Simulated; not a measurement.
# VOF3: single points with varied inputs

Aim: run VOF3 under a spread of inputs, and see what each costs and gives.

Method: the settings change from run to run; program: unnamed code, Gaussian basis.

### Step 1. The relaxed structure

The structure was relaxed beforehand with PBE0-D4/def2-SVP.

5 atoms, charge 0, spin multiplicity 1.

Atoms are counted from 1 here; the program's logs count them from 0.

Bond lengths: V1–O2 1.532 Å, V1–F3 1.699 Å, V1–F4 1.699 Å, V1–F5 1.699 Å. Angles: O2–V1–F3 108.3°, O2–V1–F4 108.3°, O2–V1–F5 108.3°, F3–V1–F4 110.6°, F3–V1–F5 110.6°, F4–V1–F5 110.6°.

### Step 2. B3LYP/def2-mTZVPP

Set apart from the defaults: atoms shaken by 0.15 Å, finite nuclei, D4 dispersion.

File in.yaml:

```yaml
crystal:
  periodic: [false, false, false]
  atoms:
    - {symbol: V, position_ang: [0.041300, -0.191964, -0.255326]}
    - {symbol: O, position_ang: [-0.095823, -0.095218, 1.534781]}
    - {symbol: F, position_ang: [1.527723, -0.054273, -0.476574]}
    - {symbol: F, position_ang: [-0.963875, 1.415108, -0.511134]}
    - {symbol: F, position_ang: [-0.646156, -1.416845, -0.424286]}
basis:
  gaussian: {orbitals: def2-mTZVPP, nuclear_model: gaussian}
hamiltonian: {xc: {name: B3LYP}, dispersion: d4}
scf: {omitted_lower_state_checks: [starts]}
```

Launch:

```
> dft run in.yaml --threads 4 --pin off --events-out ev --progress --plain --max-ram 3916MiB
```

The program printed:

```text
Functional definition: B3LYP
  name "B3LYP"
  cite "Stephens, Devlin, Chabalowski & Frisch, J. Phys. Chem. 98, 11623 (1994) doi:10.1021/j100096a001"
  cite "Becke, Phys. Rev. A 38, 3098 (1988) doi:10.1103/PhysRevA.38.3098"
  cite "Lee, Yang & Parr, Phys. Rev. B 37, 785 (1988) doi:10.1103/PhysRevB.37.785"
  cite "Vosko, Wilk & Nusair, Can. J. Phys. 58, 1200 (1980) doi:10.1139/p80-159"
  parameter a0 = 0.2
  parameter ax = 0.72
  parameter ac = 0.81
  exchange = (1 - a0 - ax)*slater_x + ax*b88_x + a0*exact_x
  correlation = (1 - ac)*vwn_rpa_c + ac*lyp_c
these checks for a lower state are left out or cut short: starts
1003 factors; their error is unknown
mean field evaluation 1: about -35867.5021 eV, gradient 1.1e2 eV
mean field evaluation 2: about -35141.8231 eV, gradient 6.2e2 eV
mean field evaluation 4: about -35849.0262 eV, gradient 1.7e2 eV
mean field evaluation 8: about -35889.6176 eV, gradient 1.3e-1 eV
mean field -35889.61765741 eV, -1318.9191220532 hartree, gradient 1.9e-5 eV, S^2 0.000000; 0 other end points of the search recorded, 0 dependent functions left out
reference -35889.61783823 eV, -1318.9191286983 hartree; 29, 29 occupied and 100, 100 virtual orbitals, 1003 factors
Total energy: -35889.76590809 eV, -1318.9245701654 hartree
Checks for a lower state left out: starts
```

Run time: 1.8 s. Hardware: 4 threads of Arm Neoverse V1, shared host.

### Step 3. wB97M-V/def2-TZVPP

Options: atoms shaken by 0.15 Å, density fitting with def2-universal-jkfit.

File in.yaml:

```yaml
crystal:
  periodic: [false, false, false]
  atoms:
    - {symbol: V, position_ang: [0.078083, 0.139143, 0.024099]}
    - {symbol: O, position_ang: [0.124282, 0.202214, 1.581028]}
    - {symbol: F, position_ang: [1.675672, -0.236037, -0.541761]}
    - {symbol: F, position_ang: [-0.839665, 1.513440, -0.473880]}
    - {symbol: F, position_ang: [-0.970354, -1.633370, -0.572583]}
basis:
  gaussian: {orbitals: def2-TZVPP, fitting: {mean_field: def2-universal-jkfit}}
hamiltonian: {xc: {name: wB97M-V}}
scf: {omitted_lower_state_checks: [starts]}
output: {forces: true}
```

Same command.

The program printed, cut to the lines that bear on the results:

```text
Functional definition: wB97M-V
  name "wB97M-V"
  cite "Mardirossian & Head-Gordon, J. Chem. Phys. 144, 214110 (2016) doi:10.1063/1.4952647"
  cite "Becke, J. Chem. Phys. 107, 8554 (1997) doi:10.1063/1.475007"
  cite "Vydrov & Van Voorhis, J. Chem. Phys. 133, 244103 (2010) doi:10.1063/1.3521275"
  # Of w^i u^j: cxij and so on, Table III.
[...]
  gx(w, u) = 1 - cx + cx01*u + cx10*w
  gss(w, u) = css00 + css04*u^4 + css10*w + css20*w^2 + css43*w^4*u^3
  gos(w, u) = cos00 + cos10*w + (cos20 + cos21*u)*w^2 + (cos60 + cos61*u)*w^6
[...]
      + integral(e_c_pw_mod_opposite_spin*gos(b97_w_opposite, b97_u_opposite)) + vv10(b, c)
[...]
572 factors; integrals over basis functions are off by at most 1.6e0 eV
572 factors; integrals over basis functions are off by at most 8.3e-6 eV
[...]
mean field -35889.23167817 eV, -1318.9049375778 hartree, gradient 5.9e-5 eV, S^2 0.000000; 0 other end points of the search recorded, 0 dependent functions left out
[...]
reference -35889.23173191 eV, -1318.9049395527 hartree; 29, 29 occupied and 159, 159 virtual orbitals, 572 factors
Total energy: -35889.23173191 eV, -1318.9049395527 hartree
Atom 0 at     0.078083     0.139143     0.024099 Å, force    -2.016038    -4.074139     0.603002 eV/Å
Atom 1 at     0.124282     0.202214     1.581028 Å, force     0.018643    -0.135743    -2.232469 eV/Å
Atom 2 at     1.675672    -0.236037    -0.541761 Å, force    -0.897664     0.724784     0.262490 eV/Å
Atom 3 at    -0.839665     1.513440    -0.473880 Å, force     0.708684    -0.468334    -0.026986 eV/Å
Atom 4 at    -0.970354    -1.633370    -0.572583 Å, force     2.186375     3.953431     1.393962 eV/Å
Dipole moment:     0.259370     0.503915     0.101491 e Å
Checks for a lower state left out: starts
```

Run time: 7 s. Hardware: 4 threads of Arm Neoverse V1, shared host.

Largest force 4.728 eV/Å, dipole 2.77 D.

### Step 4. revPBE/def2-mTZVP

Set apart from the defaults: D4 dispersion.

File in.yaml:

```yaml
crystal:
  periodic: [false, false, false]
  atoms:
    - {symbol: V, position_ang: [0.000088, -0.000138, 0.014015]}
    - {symbol: O, position_ang: [0.008494, -0.015165, 1.545875]}
    - {symbol: F, position_ang: [1.609684, 0.009104, -0.528778]}
    - {symbol: F, position_ang: [-0.812523, 1.399529, -0.501840]}
    - {symbol: F, position_ang: [-0.805743, -1.393331, -0.529273]}
basis:
  gaussian: {orbitals: def2-mTZVP}
hamiltonian: {xc: {name: revPBE}, dispersion: d4}
scf: {omitted_lower_state_checks: [starts]}
```

The command is unchanged.

The program printed:

```text
Functional definition: revPBE
  name "revPBE"
  cite "Zhang & Yang, Phys. Rev. Lett. 80, 890 (1998) doi:10.1103/PhysRevLett.80.890"
  cite "Perdew, Burke & Ernzerhof, Phys. Rev. Lett. 77, 3865 (1996) doi:10.1103/PhysRevLett.77.3865"
  parameter kappa = 1.245
  parameter beta = 0.06672455060314922
  exchange = pbe_x(kappa = kappa, mu = beta*pi^2/3)
  correlation = pbe_c(beta = beta)
these checks for a lower state are left out or cut short: starts
939 factors; their error is unknown
mean field evaluation 1: about -35876.0631 eV, gradient 9.9e1 eV
mean field evaluation 2: about -35422.1840 eV, gradient 5.5e2 eV
mean field evaluation 4: about -35886.3760 eV, gradient 4.7e1 eV
mean field evaluation 8: about -35889.8787 eV, gradient 6.6e-1 eV
mean field evaluation 16: about -35889.8773 eV, gradient 9.6e-5 eV
mean field -35889.87734301 eV, -1318.9286653229 hartree, gradient 5.3e-5 eV, S^2 0.000000; 0 other end points of the search recorded, 0 dependent functions left out
reference -35889.87738353 eV, -1318.9286668120 hartree; 29, 29 occupied and 85, 85 virtual orbitals, 939 factors
Total energy: -35890.15309386 eV, -1318.9387989798 hartree
Checks for a lower state left out: starts
```

Wall time 0.85 s (4 threads of Arm Neoverse V1, shared host).

### Step 5. PBE0/pcseg-2

Set apart from the defaults: D4 dispersion.

Edit in.yaml of step 4 so:

```diff
@@ -9,4 +9,5 @@
 basis:
-  gaussian: {orbitals: def2-mTZVP}
-hamiltonian: {xc: {name: revPBE}, dispersion: d4}
+  gaussian: {orbitals: pcseg-2}
+hamiltonian: {xc: {name: PBE0}, dispersion: d4}
 scf: {omitted_lower_state_checks: [starts]}
+output: {forces: true}
```

Same command.

The program printed, cut to the lines that bear on the results:

```text
Functional definition: PBE0
  name "PBE0"
  cite "Adamo & Barone, J. Chem. Phys. 110, 6158 (1999) doi:10.1063/1.478522"
  cite "Perdew, Burke & Ernzerhof, Phys. Rev. Lett. 77, 3865 (1996) doi:10.1103/PhysRevLett.77.3865"
  parent pbe
[...]
1162 factors; their error is unknown
[...]
mean field -35879.80632464 eV, -1318.5585622243 hartree, gradient 6.9e-5 eV, S^2 0.000000; 0 other end points of the search recorded, 0 dependent functions left out
[...]
reference -35879.80634801 eV, -1318.5585630830 hartree; 29, 29 occupied and 147, 147 virtual orbitals, 1162 factors
Total energy: -35879.88223762 eV, -1318.5613519749 hartree
Atom 0 at     0.000088    -0.000138     0.014015 Å, force    -0.000747     0.001294    -0.131897 eV/Å
Atom 1 at     0.008494    -0.015165     1.545875 Å, force     0.004281    -0.007666     0.781434 eV/Å
Atom 2 at     1.609684     0.009104    -0.528778 Å, force     0.594002     0.003601    -0.219782 eV/Å
Atom 3 at    -0.812523     1.399529    -0.501840 Å, force    -0.300020     0.516809    -0.209814 eV/Å
Atom 4 at    -0.805743    -1.393331    -0.529273 Å, force    -0.297517    -0.514038    -0.219940 eV/Å
Dipole moment:    -0.000366     0.000688    -0.070171 e Å
Checks for a lower state left out: starts
```

It took 2.6 s on 4 threads of Arm Neoverse V1, shared host.

Largest force 0.781 eV/Å, dipole 0.34 D.

### Step 6. All runs side by side

```tsv
level	charge	multiplicity	geometry	functions	energy (eV)	time
B3LYP/def2-mTZVPP	0	1	shaken	129	-35889.766	1.8 s
wB97M-V/def2-TZVPP	0	1	shaken	188	-35889.232	7 s
revPBE/def2-mTZVP	0	1	relaxed	114	-35890.153	0.85 s
PBE0/pcseg-2	0	1	relaxed	176	-35879.882	2.6 s
```

### Step 7. What came out

| quantity | value |
| --- | --- |
| runs | 4 |
| quickest | revPBE/def2-mTZVP, 0.85 s |
| slowest | wB97M-V/def2-TZVPP, 7 s |
| spread of total energies, same state and geometry | 10.3 eV |

wB97M-V/def2-TZVPP took 8 times as long as revPBE/def2-mTZVP. The jobs differ in tasks and options as well as level. Total energies at one charge and spin differ by 10 eV between levels, so only differences within one level mean anything. At the PBE0-D4/def2-SVP geometry and in the same state, the sound runs without point charges leave forces up to 0.78 eV/Å (PBE0/pcseg-2), against 4.7 eV/Å where the atoms were moved.
